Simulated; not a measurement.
# B₂H₂ (singlet): trial inputs and their diagnosis at distance B1–H3 = 1.660 Å

3 inputs are run for B₂H₂ (singlet) as typed; the log has to tell whether the result can be used and what must change.

Method: the settings change from run to run; program: unnamed code, Gaussian basis.

15 further runs of the same task are left out: 10 that didn't finish, 5 set aside as unsound or not needed.

### Step 1. The system

The geometry derives from a PBE0/def2-TZVP stationary point (not a proven minimum). One bond is set to the value named and the two fragments are kept rigid.

4 atoms, charge 0, spin multiplicity 1.

Atoms are counted from 1 here; the program's logs count them from 0.

Bond lengths: B1–B2 1.525 Å, B2–H4 1.176 Å. Angles: B1–B2–H4 180.0°.

Geometry (Å):

```mol
B2H2
  3D, bonds by distance, orders not assigned

  4  2  0  0  0  0  0  0  0  0999 V2000
    0.0000    0.0000    0.6415 B   0  0
    0.0000    0.0000   -0.8836 B   0  0
    0.0000    0.0000    2.3015 H   0  0
    0.0000    0.0000   -2.0593 H   0  0
  1  2  8  0
  2  4  8  0
M  END
```

### Step 2. Input 1

The input, in.yaml:

```yaml
crystal:
  periodic: [false, false, false]
  atoms:
    - {symbol: B, position_ang: [0.000000, 0.000000, 0.641454]}
    - {symbol: B, position_ang: [0.000000, 0.000000, -0.883587]}
    - {symbol: H, position_ang: [0.000000, 0.000000, 2.301454]}
    - {symbol: H, position_ang: [0.000000, 0.000000, -2.059321]}
basis:
  gaussian: {orbitals: "6-31G*"}
correlation: {method: fic_mrcisd_q, electrons: valence, active_space: {window: {electrons: 2, orbitals: 2}, states: [{multiplicity: 1, weights: [0]}]}}
scf: {lower_state_search: off}
```

Launch:

```sh
$ dft run in.yaml --threads 1 --pin off --events-out ev --progress --plain --max-ram 2393MiB
```

Log:

```text
Error: set 0 asks for 1 states and needs as many positive weights; it has [0.0]
```

It took 0.03 s on 1 thread of Arm Neoverse V1, shared host.

**Diagnosis.** The run was refused. The list of states asked for (weights, spin or count) can't be met. Cure: mend what the message names.

### Step 3. Input 2

The input, in.yaml:

```yaml
crystal:
  periodic: [false, false, false]
  atoms:
    - {symbol: B, position_ang: [0.000000, 0.000000, 0.641454]}
    - {symbol: B, position_ang: [0.000000, 0.000000, -0.883587]}
    - {symbol: H, position_ang: [0.000000, 0.000000, 2.301454]}
    - {symbol: H, position_ang: [0.000000, 0.000000, -2.059321]}
basis:
  gaussian: {orbitals: 6-31G}
magnetization: {spin_polarized: false}
correlation: {method: fic_mrcisd_q, electrons: all}
```

Same command.

Log:

```text
Error: this correlation method needs an active space: name one as the reference
```

Wall time 0.03 s (1 thread of Arm Neoverse V1, shared host).

Diagnosis: The run was refused. This method needs an active space and has none. Cure: add an active_space block.

### Step 4. Input 3

The input, in.yaml:

```yaml
crystal:
  periodic: [false, false, false]
  atoms:
    - {symbol: B, position_ang: [0.000000, 0.000000, 0.641454]}
    - {symbol: B, position_ang: [0.000000, 0.000000, -0.883587]}
    - {symbol: H, position_ang: [0.000000, 0.000000, 2.301454]}
    - {symbol: H, position_ang: [0.000000, 0.000000, -2.059321]}
basis:
  gaussian: {orbitals: "6-31G*"}
correlation: {active_space: {ras: {orbitals: [4, 0, 28], electrons: 5, max_holes: 2, max_particles: 2}, fixed_orbitals: true}}
accuracy: high
output: {forces: true}
```

The command is unchanged.

Log:

```text
Functional definition: HF
  name "HF"
  cite "Fock, Z. Phys. 61, 126 (1930) doi:10.1007/BF01340294"
  parent pbe
  exchange = exact_x
  correlation = 0
649 factors; integrals over basis functions are off by at most 2.7e-9 eV
mean field evaluation 1: about -1367.9697 eV, gradient 1.2e1 eV
mean field evaluation 2: about -1367.9722 eV, gradient 1.2e1 eV
mean field evaluation 4: about -1368.8270 eV, gradient 5.1e-1 eV
mean field evaluation 8: about -1368.8291 eV, gradient 5.5e-4 eV
mean field evaluation 16: about -1349.0641 eV, gradient 3.2e1 eV
mean field evaluation 32: about -1368.8291 eV, gradient 4.1e-6 eV
mean field -1368.82914156 eV, -50.3035431268 hartree, gradient 2.5e-8 eV, S^2 0.000000; 5 other end points of the search recorded, 0 dependent functions left out
reference -1368.82914156 eV, -50.3035431268 hartree; 6, 6 occupied and 28, 28 virtual orbitals, 649 factors
Error: 5 electrons in 32 orbitals form no window around the highest filled level of the reference
```

Run time: 0.27 s. Hardware: 1 thread of Arm Neoverse V1, shared host.

What is wrong: The run stopped with an error. The electron count of the restricted space is wrong. Fix: count the correlated electrons again.

### Step 5. How the runs ended

```tsv
input	level	ended	cause	time
1	MRCISD+Q(2,2)/6-31G*	refused	the list of states asked for (weights, spin or count) can't be met	0.03 s
2	'fic_mrcisd_q'/6-31G	refused	this method needs an active space and has none	0.03 s
3	CISD/6-31G*	stopped by an error	the electron count of the restricted space is wrong	0.27 s
```

2 refused, 1 stopped by an error.
